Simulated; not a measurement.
**SiH₅ (doublet): correlated methods under varied settings at distance H1–H2 along a hydrogen transfer = 0.915 Å**

What do other methods and options give for SiH₅ (doublet) at this geometry, and how long do they take?

Program: an electronic-structure code, Gaussian basis. Level of theory: the settings change from run to run. These are calculated values, not measurements.

5 further runs of the same task are left out: 5 that didn't finish.

## (1) What is computed

The geometry derives from fragments relaxed apart (PBE0/def2-TZVP) and kept rigid, so it is no stationary point. A hydrogen atom is moved between rigid fragments.

6 atoms, charge 0, spin multiplicity 2.

Atoms are counted from 1 here; the program's logs count them from 0.

Bond lengths: Si3–H4 1.486 Å, Si3–H5 1.486 Å, Si3–H6 1.486 Å. Angles: H4–Si3–H5 111.3°, H4–Si3–H6 111.3°, H5–Si3–H6 111.3°.

## (2) MP2 on ROHF/6-31G

File in.yaml:

```yaml
crystal:
  periodic: [false, false, false]
  atoms:
    - {symbol: H, position_ang: [-2.680676, 0.000000, -0.000001]}
    - {symbol: H, position_ang: [-1.765676, 0.000000, -0.000001]}
    - {symbol: Si, position_ang: [0.100324, 0.000000, 0.000000]}
    - {symbol: H, position_ang: [0.550298, -1.416253, 0.000000]}
    - {symbol: H, position_ang: [0.550299, 0.708126, -1.226511]}
    - {symbol: H, position_ang: [0.550297, 0.708127, 1.226511]}
basis:
  gaussian: {orbitals: 6-31G}
magnetization: {spin_polarized: false, initial_magnetization: 1}
correlation: {method: mp2, electrons: outside_noble_gas}
scf: {lower_state_search: off}
```

Started as:

```bash
$ dft run in.yaml --threads 1 --pin off --events-out ev --progress --plain --max-ram 2393MiB
```

Standard output:

```text
Functional definition: HF
  name "HF"
  cite "Fock, Z. Phys. 61, 126 (1930) doi:10.1007/BF01340294"
  parent pbe
  exchange = exact_x
  correlation = 0
these checks for a lower state are left out or cut short: stability, starts, cluster_reference, orbital_swaps, neighbouring_geometries, increment
300 factors; integrals over basis functions are off by at most 6.9e-4 eV
mean field evaluation 1: about -7935.8717 eV, gradient 7.5e0 eV
mean field evaluation 2: about -7935.8739 eV, gradient 7.5e0 eV
mean field evaluation 4: about -7936.2629 eV, gradient 3.0e-1 eV
mean field evaluation 8: about -7936.2648 eV, gradient 7.8e-7 eV
mean field -7936.26483482 eV, -291.6523532862 hartree, gradient 8.1e-6 eV, S^2 0.750000; 0 other end points of the search recorded, 0 dependent functions left out
5 core orbitals not correlated: weight in the atoms' cores, before any rotation towards them, 1.000 or more for the frozen orbitals, at most 0.000 for the correlated occupied ones
reference -7936.26483482 eV, -291.6523532862 hartree; 5, 4 occupied and 13, 14 virtual orbitals, 300 factors
second order -1.91617590 eV of doubles, -0.07521475 eV of singles
Total energy: -7938.25622548 eV, -291.7255355430 hartree
Checks for a lower state left out: stability, starts, cluster_reference, orbital_swaps, neighbouring_geometries, increment
```

It took 0.21 s on 1 thread of Intel Xeon Platinum 8259CL at 2.50GHz, shared host.

## (3) NEVPT4(SD)(3,2)/6-31G*

Edit in.yaml of step 2 so:

```diff
@@ -10,5 +10,5 @@
 basis:
-  gaussian: {orbitals: 6-31G}
+  gaussian: {orbitals: "6-31G*"}
 magnetization: {spin_polarized: false, initial_magnetization: 1}
-correlation: {method: mp2, electrons: outside_noble_gas}
-scf: {lower_state_search: off}
+correlation: {method: fic_nevpt4_sd, electrons: outside_noble_gas, active_space: {window: {electrons: 3, orbitals: 2}}}
+scf: {lower_state_search: light}
```

The command is unchanged.

Standard output:

```text
Functional definition: HF
  name "HF"
  cite "Fock, Z. Phys. 61, 126 (1930) doi:10.1007/BF01340294"
  parent pbe
  exchange = exact_x
  correlation = 0
325 factors; integrals over basis functions are off by at most 7.8e-4 eV
mean field evaluation 1: about -7936.7803 eV, gradient 8.8e0 eV
mean field evaluation 2: about -7936.8022 eV, gradient 8.9e0 eV
mean field evaluation 4: about -7937.3566 eV, gradient 4.2e-1 eV
mean field evaluation 8: about -7937.3590 eV, gradient 4.9e-4 eV
mean field -7937.35897806 eV, -291.6925623086 hartree, gradient 2.3e-6 eV, S^2 0.750000; 0 other end points of the search recorded, 0 dependent functions left out
reference -7937.35897806 eV, -291.6925623086 hartree; 10, 9 occupied and 19, 20 virtual orbitals, 325 factors
state -7937.35897806 eV, -291.6925623086 hartree
state -7937.35897806 eV, -291.6925623086 hartree; corrected -7940.74453240 eV, -291.8169791358 hartree
WARN: 1 active orbitals are nearly empty or full. The corrections depend on them more than the energy does, and are more stable in an active space without them
Total energy: -7940.74453240 eV, -291.8169791358 hartree
```

Run time: 0.73 s. Hardware: 1 thread of Intel Xeon Platinum 8259CL at 2.50GHz, shared host.

From the report: 2 determinants; active occupations 2.00, 1.00. The report marks this result as in doubt.

## (4) CASSCF(3,3)/def2-mTZVP

Edit in.yaml of step 3 so:

```diff
@@ -10,5 +10,4 @@
 basis:
-  gaussian: {orbitals: "6-31G*"}
+  gaussian: {orbitals: def2-mTZVP}
 magnetization: {spin_polarized: false, initial_magnetization: 1}
-correlation: {method: fic_nevpt4_sd, electrons: outside_noble_gas, active_space: {window: {electrons: 3, orbitals: 2}}}
-scf: {lower_state_search: light}
+correlation: {active_space: {window: {electrons: 3, orbitals: 3}}}
```

Launched as before.

Standard output:

```text
Functional definition: HF
  name "HF"
  cite "Fock, Z. Phys. 61, 126 (1930) doi:10.1007/BF01340294"
  parent pbe
  exchange = exact_x
  correlation = 0
366 factors; integrals over basis functions are off by at most 8.0e-4 eV
mean field evaluation 1: about -7937.2218 eV, gradient 9.5e0 eV
mean field evaluation 2: about -7937.2214 eV, gradient 9.5e0 eV
mean field evaluation 4: about -7937.9000 eV, gradient 4.1e-1 eV
mean field evaluation 8: about -7937.9020 eV, gradient 5.6e-4 eV
mean field -7937.90204771 eV, -291.7125197502 hartree, gradient 1.3e-6 eV, S^2 0.750000; 0 other end points of the search recorded, 0 dependent functions left out
reference -7937.90204771 eV, -291.7125197502 hartree; 10, 9 occupied and 27, 28 virtual orbitals, 366 factors
state -7938.58953378 eV, -291.7377843972 hartree
Total energy: -7938.58953378 eV, -291.7377843972 hartree
```

It took 0.87 s on 1 thread of Intel Xeon Platinum 8259CL at 2.50GHz, shared host.

From the report: 9 determinants; active occupations 1.96, 1.00, 0.04.

## (5) MP2 on UHF/6-31G

Edit in.yaml of step 4 so:

```diff
@@ -10,4 +10,6 @@
 basis:
-  gaussian: {orbitals: def2-mTZVP}
-magnetization: {spin_polarized: false, initial_magnetization: 1}
-correlation: {active_space: {window: {electrons: 3, orbitals: 3}}}
+  gaussian: {orbitals: 6-31G, fitting: {mean_field: def2-universal-jkfit}}
+magnetization: {spin_polarized: true, initial_magnetization: 1}
+correlation: {method: mp2, electrons: outside_noble_gas}
+scf: {lower_state_search: light}
+output: {forces: true}
```

Same command.

Standard output, cut to the lines that bear on the results:

```text
Functional definition: HF
  name "HF"
  cite "Fock, Z. Phys. 61, 126 (1930) doi:10.1007/BF01340294"
  parent pbe
[...]
218 factors; integrals over basis functions are off by at most 8.2e-2 eV
[...]
mean field -7936.45063201 eV, -291.6591812069 hartree, gradient 8.6e-7 eV, S^2 0.783987; 0 other end points of the search recorded, 0 dependent functions left out
5 core orbitals not correlated: weight in the atoms' cores, before any rotation towards them, 1.000 or more for the frozen orbitals, at most 0.000 for the correlated occupied ones
reference -7936.45063201 eV, -291.6591812069 hartree; 5, 4 occupied and 13, 14 virtual orbitals, 218 factors
second order -1.81935688 eV of doubles, -0.00000000 eV of singles
[...]
Total energy: -7938.26998889 eV, -291.7260413391 hartree
Atom 0 at    -2.680676     0.000000    -0.000001 Å, force     1.566431     0.000000     0.000001 eV/Å
Atom 1 at    -1.765676     0.000000    -0.000001 Å, force    -2.320095    -0.000000    -0.000001 eV/Å
Atom 2 at     0.100324     0.000000     0.000000 Å, force     0.351839    -0.000001     0.000000 eV/Å
Atom 3 at     0.550298    -1.416253     0.000000 Å, force     0.133941    -0.340430     0.000000 eV/Å
Atom 4 at     0.550299     0.708126    -1.226511 Å, force     0.133942     0.170216    -0.294822 eV/Å
Atom 5 at     0.550297     0.708127     1.226511 Å, force     0.133941     0.170216     0.294822 eV/Å
Dipole moment:     0.015830     0.000000     0.000000 e Å
```

Run time: 0.21 s. Hardware: 1 thread of Intel Xeon Platinum 8259CL at 2.50GHz, shared host.

From the report: ⟨S²⟩ of the determinant 0.784 (pure doublet: 0.75).

## (6) CCSD(T) on UHF/def2-mTZVP

Edit in.yaml of step 5 so:

```diff
@@ -10,6 +10,4 @@
 basis:
-  gaussian: {orbitals: 6-31G, fitting: {mean_field: def2-universal-jkfit}}
+  gaussian: {orbitals: def2-mTZVP}
 magnetization: {spin_polarized: true, initial_magnetization: 1}
-correlation: {method: mp2, electrons: outside_noble_gas}
-scf: {lower_state_search: light}
-output: {forces: true}
+correlation: {method: ccsd_t, electrons: valence}
```

Launched as before.

Standard output, cut to the lines that bear on the results:

```text
Functional definition: HF
  name "HF"
  cite "Fock, Z. Phys. 61, 126 (1930) doi:10.1007/BF01340294"
  parent pbe
[...]
366 factors; integrals over basis functions are off by at most 8.0e-4 eV
[...]
mean field -7938.09983569 eV, -291.7197883243 hartree, gradient 3.3e-6 eV, S^2 0.783159; 0 other end points of the search recorded, 0 dependent functions left out
5 core orbitals not correlated: weight in the atoms' cores, before any rotation towards them, 1.000 or more for the frozen orbitals, at most 0.000 for the correlated occupied ones
reference -7938.09983569 eV, -291.7197883243 hartree; 5, 4 occupied and 27, 28 virtual orbitals, 366 factors
second order -2.43117399 eV of doubles, -0.00000000 eV of singles
cycle   1  -2.95616234 eV  change   -5.2e-1 eV  update   6.4e-2
[...]
cycle  10  -3.26525034 eV  change   -3.9e-6 eV  update   3.9e-6
perturbative correction -0.06755443 eV, -0.0024825795 hartree
Total energy: -7941.43264046 eV, -291.8422666406 hartree
```

It took 0.99 s on 1 thread of Intel Xeon Platinum 8259CL at 2.50GHz, shared host.

From the report: ⟨S²⟩ of the determinant 0.783 (pure doublet: 0.75); correlation -3.3328 eV; T1 0.018; largest double amplitude 0.04.

## (7) CISD/def2-mTZVP

Edit in.yaml of step 6 so:

```diff
@@ -10,4 +10,6 @@
 basis:
-  gaussian: {orbitals: def2-mTZVP}
-magnetization: {spin_polarized: true, initial_magnetization: 1}
-correlation: {method: ccsd_t, electrons: valence}
+  gaussian: {orbitals: def2-mTZVP, point_charges: [{charge: 0.50, position_ang: [4.681, 0.269, 0.067]}]}
+magnetization: {spin_polarized: false, initial_magnetization: 1}
+correlation: {active_space: {ras: {orbitals: [4, 1, 27], electrons: 9, max_holes: 2, max_particles: 2}, fixed_orbitals: true}}
+accuracy: high
+output: {forces: true}
```

The command is unchanged.

Standard output, cut to the lines that bear on the results:

```text
Functional definition: HF
  name "HF"
  cite "Fock, Z. Phys. 61, 126 (1930) doi:10.1007/BF01340294"
  parent pbe
[...]
736 factors; integrals over basis functions are off by at most 3.6e-9 eV
[...]
mean field -7937.89955248 eV, -291.7124280522 hartree, gradient 1.6e-8 eV, S^2 0.750000; 0 other end points of the search recorded, 0 dependent functions left out
reference -7937.89955248 eV, -291.7124280522 hartree; 10, 9 occupied and 27, 28 virtual orbitals, 736 factors
state -7941.19926395 eV, -291.8336902119 hartree
[...]
Total energy: -7941.19926395 eV, -291.8336902119 hartree
Atom 0 at    -2.680676     0.000000    -0.000001 Å, force     1.340984    -0.000660    -0.000173 eV/Å
Atom 1 at    -1.765676     0.000000    -0.000001 Å, force    -1.918420     0.001714     0.000442 eV/Å
Atom 2 at     0.100324     0.000000     0.000000 Å, force     0.336813    -0.016978    -0.004326 eV/Å
Atom 3 at     0.550298    -1.416253     0.000000 Å, force     0.079888     0.046680     0.001218 eV/Å
Atom 4 at     0.550299     0.708126    -1.226511 Å, force     0.084925    -0.015456     0.036636 eV/Å
Atom 5 at     0.550297     0.708127     1.226511 Å, force     0.086801    -0.015228    -0.033817 eV/Å
Dipole moment:    -0.105282    -0.005391    -0.001396 e Å
```

Wall time 2.7 s (1 thread of Intel Xeon Platinum 8259CL at 2.50GHz, shared host).

From the report: 31,136 determinants.

## (8) BCCD(T) on UHF/6-31++G**

File in.yaml:

```yaml
crystal:
  periodic: [false, false, false]
  atoms:
    - {symbol: H, position_ang: [-2.680676, 0.000000, -0.000001]}
    - {symbol: H, position_ang: [-1.765676, 0.000000, -0.000001]}
    - {symbol: Si, position_ang: [0.100324, 0.000000, 0.000000]}
    - {symbol: H, position_ang: [0.550298, -1.416253, 0.000000]}
    - {symbol: H, position_ang: [0.550299, 0.708126, -1.226511]}
    - {symbol: H, position_ang: [0.550297, 0.708127, 1.226511]}
basis:
  gaussian: {orbitals: "6-31++G**"}
magnetization: {spin_polarized: true, initial_magnetization: 1}
correlation: {method: bccd_t, electrons: outside_noble_gas}
output: {forces: true}
```

The command is unchanged.

Standard output, cut to the lines that bear on the results:

```text
Functional definition: HF
  name "HF"
  cite "Fock, Z. Phys. 61, 126 (1930) doi:10.1007/BF01340294"
  parent pbe
[...]
475 factors; integrals over basis functions are off by at most 1.5e-3 eV
[...]
mean field -7937.85572520 eV, -291.7108174291 hartree, gradient 1.9e-6 eV, S^2 0.779568; 0 other end points of the search recorded, 0 dependent functions left out
5 core orbitals not correlated: weight in the atoms' cores, before any rotation towards them, 1.000 or more for the frozen orbitals, at most 0.000 for the correlated occupied ones
reference -7937.85572520 eV, -291.7108174291 hartree; 5, 4 occupied and 43, 44 virtual orbitals, 475 factors
second order -3.21498726 eV of doubles, -0.00000000 eV of singles
cycle   1  -3.81667092 eV  change   -6.0e-1 eV  update   5.9e-2
[...]
cycle  11  -4.07233009 eV  change   -2.0e-8 eV  update   1.7e-6
perturbative correction -0.07487314 eV, -0.0027515373 hartree
[...]
Total energy: -7942.00292843 eV, -291.8632243368 hartree
Atom 0 at    -2.680676     0.000000    -0.000001 Å, force     1.397327     0.000000     0.000001 eV/Å
Atom 1 at    -1.765676     0.000000    -0.000001 Å, force    -1.855008    -0.000000    -0.000001 eV/Å
Atom 2 at     0.100324     0.000000     0.000000 Å, force     0.494646    -0.000001     0.000000 eV/Å
Atom 3 at     0.550298    -1.416253     0.000000 Å, force    -0.012322     0.159621    -0.000000 eV/Å
Atom 4 at     0.550299     0.708126    -1.226511 Å, force    -0.012322    -0.079810     0.138235 eV/Å
Atom 5 at     0.550297     0.708127     1.226511 Å, force    -0.012322    -0.079810    -0.138235 eV/Å
Dipole moment:     0.047229     0.000000     0.000000 e Å
```

Run time: 6.5 s. Hardware: 1 thread of Intel Xeon Platinum 8259CL at 2.50GHz, shared host; peak memory 0.27 GiB.

From the report: ⟨S²⟩ of the determinant 0.780 (pure doublet: 0.75); correlation -4.1472 eV; largest double amplitude 0.03.

## (9) All runs side by side

Where basis and cores are those of an earlier FCI/6-31G run (-7939.0933 eV), and the state is the same kind, the miss against it is given. † marks a result that the program doubts.

```csv
level,correlated,functions,energy (eV),from FCI (meV),time
MP2 on ROHF/6-31G,outside noble gas,23,-7938.2562,837.1,0.21 s
"NEVPT4(SD)(3,2)/6-31G* †",outside noble gas,29,-7940.7445,,0.73 s
"CASSCF(3,3)/def2-mTZVP",,37,-7938.5895,,0.87 s
MP2 on UHF/6-31G,outside noble gas,23,-7938.2700,823.4,0.21 s
CCSD(T) on UHF/def2-mTZVP,valence,37,-7941.4326,,0.99 s
CISD/def2-mTZVP (beside a point charge),outside noble gas,37,-7941.1993,,2.7 s
BCCD(T) on UHF/6-31++G**,outside noble gas,53,-7942.0029,,6.5 s
```

## (10) Outcome

```
quantity                            value
    runs                                7
quickest        MP2 on ROHF/6-31G, 0.21 s
 slowest  BCCD(T) on UHF/6-31++G**, 6.5 s
```

**Reading.** Total energies in different bases, with other cores or another treatment of relativity can't be set against each other. BCCD(T) on UHF/6-31++G** took 31 times as long as MP2 on ROHF/6-31G; the jobs differ in more than the method. Among the correlated runs with a miss given, it spans +823 to +837 meV.
